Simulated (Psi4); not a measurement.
# TPSS/cc-pVDZ run of C4H6 (SMILES C1C2CC12)

Aim: the vertical ionisation energy of C4H6 at TPSS/cc-pVDZ, from 2 runs. 

Program for the calculation: Psi4 1.11.

1 further run of the same task is left out (set aside as unsound or not needed).

**Experimental background.**

From NIST CCCBDB, for the gas: dipole moment 0.68 D.

How close the calculation comes is told below.

## Step 1: Starting point

C4H6 has 10 atoms, charge 0, and is taken as a singlet. As SMILES, `C1C2CC12`. Geometry: relaxed at PBE0-D4/def2-TZVP.

Bond lengths: C1–C2 1.489 Å, C2–C3 1.489 Å, C1–C4 1.489 Å, C2–C4 1.478 Å, C3–C4 1.489 Å, C1–H5 1.086 Å, C1–H6 1.091 Å, C2–H7 1.078 Å, C3–H8 1.091 Å, C3–H9 1.086 Å, C4–H10 1.078 Å. Some angles: C1–C2–C3 98.3°, C1–C2–C4 60.3°, C3–C2–C4 60.3°, C2–C1–C4 59.5°, C2–C3–C4 59.5°, C1–C4–C2 60.3°, C1–C4–C3 98.3°, C2–C4–C3 60.3°, C1–C2–H7 130.1°, C3–C2–H7 130.1°.

## Step 2: Energy and gradient at TPSS/cc-pVDZ

The input, c4h6.dat:

```
memory 2200 mb

molecule geom {
  0 1
  C     -0.94554336     1.75033993    -0.95669275
  C     -0.90721972    -1.04609569    -0.64211004
  C      0.44280063    -1.16091545     1.82460616
  C      1.44051933     0.42093649    -0.27845114
  H     -1.09819544     2.46921064    -2.87295063
  H     -1.88794978     2.90556730     0.46700802
  H     -1.32430117    -2.52338909    -1.98024401
  H     -0.39062529    -0.23417486     3.46660809
  H      1.45881188    -2.89273606     2.24962447
  H      3.21170293     0.31123789    -1.27739817
  units au
  symmetry c1
  no_reorient
  no_com
}

set basis cc-pVDZ
set puream true
set e_convergence 1e-09
set d_convergence 1e-08
set scf_type pk
set dft_radial_points 99
set dft_spherical_points 590

e = gradient("tpss")
```

Launch:

```bash
psi4 -i c4h6.dat -o c4h6.out -n 1
```

c4h6.out:

```text
[...]
  Running in c1 symmetry.
[...]
  Nuclear repulsion =  116.967317420389790
[...]
  Multiplicity = 1
[...]
  Nalpha       = 15
  Nbeta        = 15
[...]
    Number of basis functions: 86
[...]
   @RKS iter   1:  -155.55907110718462    3.17952e-01   1.00698e-02 DIIS/ADIIS
[...]
   @RKS iter  11:  -155.99315963582663   -6.70752e-12   5.23984e-09 DIIS
[...]
    Orbital Energies [Eh]
    ---------------------
    Doubly Occupied:
       1A    -10.008889     2A    -10.008884     3A    -10.006287
       4A    -10.006121     5A     -0.860567     6A     -0.632615
       7A     -0.526518     8A     -0.524028     9A     -0.471983
      10A     -0.389249    11A     -0.382039    12A     -0.326198
      13A     -0.285363    14A     -0.273736    15A     -0.210713
[...]
  @RKS Final Energy:  -155.99315963582663
   => Energetics <=
    Nuclear Repulsion Energy =            116.9673174203897901
    One-Electron Energy =                -439.5897356684047850
    Two-Electron Energy =                 190.6590290465428552
    DFT Exchange-Correlation Energy =     -24.0297704343545107
    Empirical Dispersion Energy =           0.0000000000000000
    VV10 Nonlocal Energy =                  0.0000000000000000
    Total Energy =                       -155.9931596358266290
[...]
 Multipole Moments:
 ------------------------------------------------------------------------------------
     Multipole            Electronic (a.u.)      Nuclear  (a.u.)        Total (a.u.)
 ------------------------------------------------------------------------------------
 L = 1.  Multiply by 2.5417464519 to convert [e a0] to [Debye]
 Dipole X            :         -0.0296957            0.1527844            0.1230887
 Dipole Y            :          0.0343485           -0.1786925           -0.1443440
 Dipole Z            :          0.0507078           -0.2632388           -0.2125311
 Magnitude           :                                                    0.2848780
[...]
  -Total Gradient:
     Atom            X                  Y                   Z
    ------   -----------------  -----------------  -----------------
       1        0.003312135682    -0.005624440081     0.001332521053
       2        0.011922936068     0.008186442514     0.002622466261
       3       -0.000465052253     0.002299933198    -0.006241578184
       4       -0.012746028334    -0.007235694994    -0.001208114323
       5        0.000639419860    -0.002924002038     0.007606051949
       6        0.003942320112    -0.004970496207    -0.005389283578
       7        0.001969140996     0.006408822709     0.005724737698
       8        0.003184161435    -0.003379541775    -0.006907743210
       9       -0.004038975769     0.006883839844    -0.001764490572
      10       -0.007720526732     0.000355691193     0.004226246760
[...]
```

It took 77 s on 1 thread of Intel Xeon Platinum 8375C at 2.90GHz (Ice Lake), shared host; peak memory 1.5 GiB.

## Step 3: The doublet cation, same level

The input, calc.dat:

```
memory 2200 mb

molecule system {
  1 2
  C
  C 1 1.489282
  C 2 1.489277 1 98.33979
  C 2 1.477562 3 60.26038 1 48.61164
  H 1 1.086054 2 116.96331 4 106.90453
  H 1 1.090876 5 114.49055 2 -146.17489
  H 2 1.07762 4 129.71318 3 -119.37528
  H 3 1.090878 2 119.06915 7 -132.74394
  H 3 1.086054 8 114.49021 2 -145.41238
  H 4 1.077629 2 129.72603 7 -0.00017
  symmetry c1
  no_reorient
  no_com
}

set {
  reference uks
  puream true
  e_convergence 1e-09
  d_convergence 1e-08
  scf_type pk
  dft_radial_points 99
  dft_spherical_points 590
  maxiter 100
}

E, wfn = gradient("tpss/cc-pVDZ", return_wfn=True)
oeprop(wfn, "MULLIKEN_CHARGES", "QUADRUPOLE", "DIPOLE", title="TPSS")
print_variables()
```

Launch:

```bash
psi4 calc.dat calc.out -n 1
```

calc.out, shortened:

```text
[...]
  Running in c1 symmetry.
[...]
  Nuclear repulsion =  116.967319342672866
[...]
  Multiplicity = 2
[...]
  Nalpha       = 15
  Nbeta        = 14
[...]
    Number of basis functions: 86
[...]
   @UKS iter   1:  -155.43539399165746    4.41629e-01   7.36016e-03 DIIS/ADIIS
[...]
   @UKS iter  13:  -155.65934065672252   -2.16005e-12   3.72534e-09 DIIS
[...]
   @S^2 Observed:                7.572647384E-01
[...]
  @UKS Final Energy:  -155.65934065672252
   => Energetics <=
    Nuclear Repulsion Energy =            116.9673193426728659
    One-Electron Energy =                -431.5747818561809481
    Two-Electron Energy =                 182.6640582711146408
    DFT Exchange-Correlation Energy =     -23.7159364143290752
    Empirical Dispersion Energy =           0.0000000000000000
    VV10 Nonlocal Energy =                  0.0000000000000000
    Total Energy =                       -155.6593406567225202
[...]
  -Total Gradient:
     Atom            X                  Y                   Z
    ------   -----------------  -----------------  -----------------
       1        0.030434240735    -0.023860774375    -0.012389598630
       2       -0.084124672311    -0.027911523881    -0.024114669057
       3        0.030430364407    -0.015716551422    -0.021814977577
       4        0.023757095885     0.067145393601     0.058023103889
       5        0.000995378503    -0.006046177508     0.005706435883
       6       -0.008954118991     0.010080101486     0.000101255525
       7        0.003438502636    -0.008778992232    -0.007586427557
       8       -0.008953461084     0.001561573732     0.009958474907
       9        0.000996073492     0.004769889048    -0.006809615475
      10        0.011982796314    -0.001244379989    -0.001075227910
[...]
 Multipole Moments:
[...]
  Mulliken Charges: (a.u.)
   Center  Symbol    Alpha    Beta     Spin     Total
       1     C     2.93667  2.96763 -0.03096  0.09570
       2     C     3.20885  2.76905  0.43980  0.02210
       3     C     2.93667  2.96763 -0.03096  0.09570
       4     C     3.20894  2.76896  0.43998  0.02209
       5     H     0.44292  0.43301  0.00991  0.12407
       6     H     0.47469  0.37373  0.10096  0.15158
       7     H     0.43682  0.45662 -0.01980  0.10656
       8     H     0.47469  0.37373  0.10096  0.15158
       9     H     0.44292  0.43301  0.00991  0.12407
      10     H     0.43682  0.45663 -0.01981  0.10655
[...]
```

It took 2.4 min on 1 thread of Intel Xeon Platinum 8375C at 2.90GHz (Ice Lake), shared host; peak memory 1.5 GiB.

## Step 4: Outcome

At TPSS/cc-pVDZ:

```
                                          quantity          value
                        singlet C4H6: total energy  -155.99316 Eh
                       singlet C4H6: dipole moment         0.72 D
                         singlet C4H6: HOMO energy       -5.73 eV
                         singlet C4H6: LUMO energy        1.62 eV
                       singlet C4H6: HOMO–LUMO gap        7.35 eV
            singlet C4H6: largest force on an atom     0.756 eV/Å
                      doublet cation: total energy  -155.65934 Eh
doublet cation: HOMO energy (highest over α and β)      -13.86 eV
 doublet cation: LUMO energy (lowest over α and β)      -12.41 eV
                              doublet cation: ⟨S²⟩          0.757
          doublet cation: largest force on an atom     4.724 eV/Å
vertical ionisation energy (to the doublet cation)       9.084 eV
```

**Reading.** Removing an electron at fixed nuclei costs 9.08 eV (876 kJ/mol). The largest force (singlet C4H6) is 0.76 eV/Å: the shape isn't a stationary point for this species at this level. −ε(HOMO) before ionisation, 5.73 eV, is 3.35 eV below this ionisation energy. At TPSS/cc-pVDZ: Experiment gives 0.68 D for the dipole moment (NIST CCCBDB), so the computed value is 0.04 D (6 %) too high. Mulliken charges (doublet cation) run from +0.02 on C4 to +0.15 on H6; they depend strongly on the basis.
